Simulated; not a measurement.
# C₂H₇NS: reading failed and doubtful runs

4 inputs were typed for C₂H₇NS. Each is run as it stands; the log then has to tell whether the result can be used.

Program: an electronic-structure code, Gaussian basis. Level of theory: the settings change from run to run. These are calculated values, not measurements.

## 1. The geometry

The structure was relaxed beforehand with PBE0-D4 in a triple-zeta def2 set.

11 atoms, charge 0, spin multiplicity 1.

Atoms are counted from 1 here; the program's logs count them from 0.

Bond lengths: N1–C2 1.448 Å, N1–H5 1.014 Å, N1–H6 1.011 Å, C2–C3 1.515 Å, C2–H7 1.096 Å, C2–H8 1.103 Å, C3–S4 1.815 Å, C3–H9 1.092 Å, C3–H10 1.091 Å, S4–H11 1.344 Å. Angles: C2–N1–H5 109.4°, C2–N1–H6 111.0°, H5–N1–H6 107.6°, N1–C2–C3 110.5°, N1–C2–H7 108.5°, N1–C2–H8 114.3°, C3–C2–H7 107.9°, C3–C2–H8 108.6°, H7–C2–H8 106.8°, C2–C3–S4 113.8°, C2–C3–H9 109.7°, C2–C3–H10 111.2°, S4–C3–H9 104.5°, S4–C3–H10 109.2°, H9–C3–H10 108.1°, C3–S4–H11 96.7°.

## 2. Try 1

in.yaml

```yaml
crystal:
  periodic: [false, false, false]
  atoms:
    - {symbol: N, position_ang: [-0.363375, 1.375419, -0.570242]}
    - {symbol: C, position_ang: [-0.262350, 0.451221, 0.540419]}
    - {symbol: C, position_ang: [0.828187, -0.568834, 0.284420]}
    - {symbol: S, position_ang: [0.522346, -1.620735, -1.162266]}
    - {symbol: H, position_ang: [-0.576830, 0.860507, -1.417557]}
    - {symbol: H, position_ang: [-1.108866, 2.042288, -0.420810]}
    - {symbol: H, position_ang: [0.008169, 1.015795, 1.439943]}
    - {symbol: H, position_ang: [-1.198097, -0.085125, 0.771136]}
    - {symbol: H, position_ang: [1.765118, -0.055630, 0.056000]}
    - {symbol: H, position_ang: [0.990890, -1.199778, 1.159221]}
    - {symbol: H, position_ang: [-0.539892, -2.271929, -0.659664]}
basis:
  gaussian: {orbitals: aug-cc-pVTZ}
hamiltonian: {xc: {name: HSE06}, dispersion: d3bjatm}
accuracy: high
scf: {lower_state_search: off}
```

Command:

```sh
$ dft run in.yaml --threads 2 --pin off --events-out ev --progress --plain --max-ram 4352MiB
```

What it wrote:

```text
Functional definition: HSE06
  name "HSE06"
  cite "Heyd, Scuseria & Ernzerhof, J. Chem. Phys. 118, 8207 (2003) doi:10.1063/1.1564060"
  cite "Krukau, Vydrov, Izmaylov & Scuseria, J. Chem. Phys. 125, 224106 (2006) doi:10.1063/1.2404663"
  cite "Heyd & Scuseria, J. Chem. Phys. 120, 7274 (2004) doi:10.1063/1.1668634"
  cite "Ernzerhof & Perdew, J. Chem. Phys. 109, 3313 (1998) doi:10.1063/1.476928"
  cite "Perdew, Burke & Ernzerhof, Phys. Rev. Lett. 77, 3865 (1996) doi:10.1103/PhysRevLett.77.3865"
  parent pbe
  parameter a = 0.25
  parameter omega = 0.11/bohr
  # The whole range is PBE's own exchange, as in plane waves. The composition of these papers is wPBEh.
  exchange = pbe_x - a*pbe_x_sr(omega) + a*exact_x_sr(omega)
  correlation = pbe_c
these checks for a lower state are left out or cut short: stability, starts, cluster_reference, orbital_swaps, neighbouring_geometries, increment
Error: with its integrals the run needs 4.37 GiB of memory, and 4.25 GiB are given
refused for memory
```

Run time: 0.25 s. Hardware: 2 threads of AMD EPYC 7B13, shared host.

Diagnosis: The program refused the input before any cycle. The line that matters: «with its integrals the run needs 4.37 GiB of memory, and 4.25 GiB are given» The memory limit is under what the program plans for this job. It asks for 4.37 GiB, and 4.25 GiB are there. 

## 3. Try 2

in.yaml

```yaml
crystal:
  periodic: [false, false, false]
  atoms:
    - {symbol: N, position_ang: [-0.254363, 0.825252, -0.342145]}
    - {symbol: C, position_ang: [-0.183645, 0.270733, 0.378293]}
    - {symbol: C, position_ang: [0.496912, -0.398184, 0.170652]}
    - {symbol: S, position_ang: [0.365642, -1.134515, -0.697359]}
    - {symbol: H, position_ang: [-0.403781, 0.516304, -0.850534]}
    - {symbol: H, position_ang: [-0.665319, 1.225373, -0.252486]}
    - {symbol: H, position_ang: [0.005719, 0.609477, 0.863966]}
    - {symbol: H, position_ang: [-0.838668, -0.051075, 0.539795]}
    - {symbol: H, position_ang: [1.059071, -0.033378, 0.039200]}
    - {symbol: H, position_ang: [0.594534, -0.839845, 0.811455]}
    - {symbol: H, position_ang: [-0.323935, -1.363158, -0.461765]}
basis:
  gaussian: {orbitals: def2-mTZVP}
hamiltonian: {xc: {name: SVWN5}}
output: {forces: true}
```

Same command.

What it wrote (excerpt; [...] marks lines left out):

```text
Functional definition: SVWN5
  name "SVWN5"
  cite "Dirac, Proc. Camb. Phil. Soc. 26, 376 (1930) doi:10.1017/S0305004100016108"
  cite "Slater, Phys. Rev. 81, 385 (1951) doi:10.1103/PhysRev.81.385"
  cite "Vosko, Wilk & Nusair, Can. J. Phys. 58, 1200 (1980) doi:10.1139/p80-159"
[...]
1040 factors; their error is unknown
[...]
mean field -14331.93948388 eV, -526.6890614952 hartree, gradient 8.9e-6 eV, S^2 0.000000; 0 other end points of the search recorded, 0 dependent functions left out
[...]
reference -14331.93951295 eV, -526.6890625633 hartree; 21, 21 occupied and 79, 79 virtual orbitals, 1040 factors
Total energy: -14331.93951295 eV, -526.6890625633 hartree
Atom 0 at    -0.254363     0.825252    -0.342145 Å, force    65.625335    38.882105   -31.486692 eV/Å
Atom 1 at    -0.183645     0.270733     0.378293 Å, force   -30.083226   -31.760280    26.489506 eV/Å
Atom 2 at     0.496912    -0.398184     0.170652 Å, force    19.647026   -14.732709    39.736560 eV/Å
Atom 3 at     0.365642    -1.134515    -0.697359 Å, force    70.248744   -31.762512   -92.101265 eV/Å
Atom 4 at    -0.403781     0.516304    -0.850534 Å, force   -17.277766   -34.811332   -65.354132 eV/Å
Atom 5 at    -0.665319     1.225373    -0.252486 Å, force   -65.967922    68.387484    11.908430 eV/Å
Atom 6 at     0.005719     0.609477     0.863966 Å, force    20.929877    38.719497    60.947393 eV/Å
Atom 7 at    -0.838668    -0.051075     0.539795 Å, force   -30.837586   -15.407955    10.128774 eV/Å
Atom 8 at     1.059071    -0.033378     0.039200 Å, force    43.158114    26.004391    -7.550332 eV/Å
Atom 9 at     0.594534    -0.839845     0.811455 Å, force     5.430870   -14.194513    22.364157 eV/Å
Atom 10 at    -0.323935    -1.363158    -0.461765 Å, force   -80.873466   -29.324176    24.917601 eV/Å
Dipole moment:    -0.290921     0.316757     0.507321 e Å
```

Run time: 0.95 s. Hardware: 2 threads of AMD EPYC 7B13, shared host.

**Diagnosis.** The run converged, but a converged run isn't a right one. The geometry is squeezed well below its size. The shortest distance is 0.58 Å (N1–H6), against 1.01 Å in the relaxed molecule. Its energy is no property of the relaxed molecule. To mend it, use the relaxed coordinates.

## 4. Try 3

in.yaml

```yaml
crystal:
  periodic: [false, false, false]
  atoms:
    - {symbol: N, position_ang: [-0.254363, 0.962793, -0.399169]}
    - {symbol: C, position_ang: [-0.183645, 0.315855, 0.324251]}
    - {symbol: C, position_ang: [0.579731, -0.398184, 0.199094]}
    - {symbol: S, position_ang: [0.365642, -1.134515, -0.813586]}
    - {symbol: H, position_ang: [-0.346098, 0.602355, -0.992290]}
    - {symbol: H, position_ang: [-0.665319, 1.225373, -0.294567]}
    - {symbol: H, position_ang: [0.004902, 0.609477, 1.007960]}
    - {symbol: H, position_ang: [-0.838668, -0.051075, 0.539795]}
    - {symbol: H, position_ang: [1.235583, -0.038941, 0.033600]}
    - {symbol: H, position_ang: [0.693623, -0.839845, 0.811455]}
    - {symbol: H, position_ang: [-0.377924, -1.590350, -0.461765]}
basis:
  gaussian: {orbitals: x2c-TZVPPall}
total_charge: 1
magnetization: {spin_polarized: true, initial_magnetization: 1}
hamiltonian: {xc: {name: BHLYP}}
```

The command is unchanged.

What it wrote:

```text
Functional definition: BHLYP
  name "BHLYP"
  cite "Becke, J. Chem. Phys. 98, 1372 (1993) doi:10.1063/1.464304"
  cite "Becke, Phys. Rev. A 38, 3098 (1988) doi:10.1103/PhysRevA.38.3098"
  cite "Lee, Yang & Parr, Phys. Rev. B 37, 785 (1988) doi:10.1103/PhysRevB.37.785"
  parameter a = 0.5
  exchange = (1 - a)*b88_x + a*exact_x
  correlation = lyp_c
1346 factors; their error is unknown
mean field evaluation 1: about -14422.2115 eV, gradient 1.1e2 eV
mean field evaluation 2: about -14378.5809 eV, gradient 1.4e2 eV
mean field evaluation 4: about -14460.0964 eV, gradient 7.3e0 eV
mean field evaluation 8: about -14460.3005 eV, gradient 2.5e-1 eV
mean field evaluation 16: about -14460.4090 eV, gradient 1.5e-2 eV
mean field evaluation 32: about -14460.3225 eV, gradient 2.3e0 eV
mean field -14460.40905940 eV, -531.4102313158 hartree, gradient 3.2e-5 eV, S^2 0.757175; 2 other end points of the search recorded, 0 dependent functions left out
reference -14460.40919658 eV, -531.4102363568 hartree; 21, 20 occupied and 212, 213 virtual orbitals, 1346 factors
Total energy: -14460.40919658 eV, -531.4102363568 hartree
Relativity: scalar
```

Wall time 11 s (2 threads of AMD EPYC 7B13, shared host); peak memory 0.77 GiB.

What is wrong: It ended without an error, which proves nothing about the input. The geometry is squeezed well below its size. The shortest distance is 0.50 Å (N1–H6), against 1.01 Å in the relaxed molecule. It also asks for charge 1 and multiplicity 2, another species or state than the molecule above. Its energy is no property of the relaxed molecule. To mend it, use the relaxed coordinates, and set charge and spin to those of the species named.

## 5. Try 4

in.yaml

```yaml
crystal:
  periodic: [false, false, false]
  atoms:
    - {symbol: N, position_ang: [-0.686680, 2.599167, -1.077601]}
    - {symbol: C, position_ang: [-0.495770, 0.852685, 1.021244]}
    - {symbol: C, position_ang: [1.565047, -1.074941, 0.537477]}
    - {symbol: S, position_ang: [0.987092, -3.062747, -2.196364]}
    - {symbol: H, position_ang: [-1.090051, 1.626123, -2.678796]}
    - {symbol: H, position_ang: [-2.095453, 3.859367, -0.795216]}
    - {symbol: H, position_ang: [0.015438, 1.919576, 2.721099]}
    - {symbol: H, position_ang: [-2.264077, -0.160862, 1.457236]}
    - {symbol: H, position_ang: [3.335591, -0.105125, 0.105825]}
    - {symbol: H, position_ang: [1.872512, -2.267253, 2.190611]}
    - {symbol: H, position_ang: [-1.020248, -4.293326, -1.246585]}
basis:
  gaussian: {orbitals: cc-pVTZ-DK}
hamiltonian: {xc: {name: wB97}, pseudopotentials: {relativity: scalar}}
scf: {lower_state_search: full}
output: {forces: true}
```

The command is unchanged.

What it wrote (excerpt; [...] marks lines left out):

```text
Functional definition: wB97
  name "wB97"
  cite "Chai & Head-Gordon, J. Chem. Phys. 128, 084106 (2008) doi:10.1063/1.2834918"
  cite "Becke, J. Chem. Phys. 107, 8554 (1997) doi:10.1063/1.475007"
[...]
  # The coefficients of nought are those of the uniform gas.
[...]
      + integral(e_c_pw_opposite_spin*poly(b97_u_opposite, 1, cos1, cos2, cos3, cos4))
1198 factors; their error is unknown
376 factors; integrals over basis functions are off by at most 9.6e-5 eV
[...]
mean field -14502.35397068 eV, -532.9516783738 hartree, gradient 4.6e-5 eV, S^2 0.000000; 4 other end points of the search recorded, 0 dependent functions left out
[...]
reference -14502.35395366 eV, -532.9516777486 hartree; 21, 21 occupied and 201, 201 virtual orbitals, 1198 factors
Total energy: -14502.35395366 eV, -532.9516777486 hartree
Relativity: scalar
[...]
Atom 1 at    -0.495770     0.852685     1.021244 Å, force    -1.623896     0.351835     1.722491 eV/Å
Atom 2 at     1.565047    -1.074941     0.537477 Å, force     2.274402    -0.075504     1.304561 eV/Å
Atom 3 at     0.987092    -3.062747    -2.196364 Å, force    -2.320802    -0.735447     2.193313 eV/Å
Atom 4 at    -1.090051     1.626123    -2.678796 Å, force     0.537626     2.153378     3.744093 eV/Å
Atom 5 at    -2.095453     3.859367    -0.795216 Å, force     2.876252    -3.140554    -0.725445 eV/Å
Atom 6 at     0.015438     1.919576     2.721099 Å, force    -0.887523    -1.862755    -2.868207 eV/Å
Atom 7 at    -2.264077    -0.160862     1.457236 Å, force     3.044497     1.723290    -0.664955 eV/Å
Atom 8 at     3.335591    -0.105125     0.105825 Å, force    -3.047988    -1.809401     0.847899 eV/Å
Atom 9 at     1.872512    -2.267253     2.190611 Å, force    -0.399128     2.115604    -2.914638 eV/Å
Atom 10 at    -1.020248    -4.293326    -1.246585 Å, force     2.508877     1.552420    -1.161991 eV/Å
Dipole moment:    -0.388915     0.693073     0.289312 e Å
```

It took 19 s on 2 threads of AMD EPYC 7B13, shared host; peak memory 0.56 GiB.

Diagnosis: The run converged, but a converged run isn't a right one. The coordinates are in bohr but typed as ångström. The shortest distance is 1.91 Å (N1–H6), against 1.01 Å in the relaxed molecule. Its energy is no property of the relaxed molecule. Cure: take the coordinates from the file in ångström.

## 6. How the tries ended

```csv
try,level,ended,cause,time
1,HSE06/aug-cc-pVTZ,refused,the memory limit is under what the program plans for this job,0.25 s
2,SVWN5/def2-mTZVP,converged,the geometry is squeezed well below its size,0.95 s
3,BHLYP/x2c-TZVPPall,converged,the geometry is squeezed well below its size,11 s
4,wB97/cc-pVTZ-DK,converged,the coordinates are in bohr but typed as ångström,19 s
```

1 refused, 3 converged. A refusal costs next to no computing time. The dangerous case is the input that converges on a wrong geometry, charge, spin, basis or grid: often only a look at the input shows it.
